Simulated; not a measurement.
AlAs (zinc blende): values from a third-order Birch-Murnaghan fit to a volume scan beside measured ones. Computed values: r2SCAN (plane waves to 500 eV, PAW, scalar-relativistic). AlAs was relaxed with its symmetry unable to fall. The PAW data are the program's earlier set.

```csv
quantity,reference,kind
Lattice constant a (Å),5.649,"measured, corrected to the static lattice"
Bulk modulus B₀ (GPa),75,"measured, corrected to the static lattice"
```

References as given in: Daniel Mejia-Rodriguez, S. B. Trickey, Physical Review B (2018), arXiv:1807.09216.

Q: Estimate the r2SCAN values and the sign and size of each difference.

A: 
| quantity | r2SCAN | difference |
|---|---|---|
| Lattice constant a (Å) | 5.676 | +0.5 % |
| Bulk modulus B₀ (GPa) | 75.8 | +1.1 % |

r2SCAN overestimates the lattice constant a by 0.5 %. For the bulk modulus B₀ it lies within 5 % of the reference.

(A scan under strain: stresses follow from slopes of the energy per volume, elastic moduli from its curvatures.)
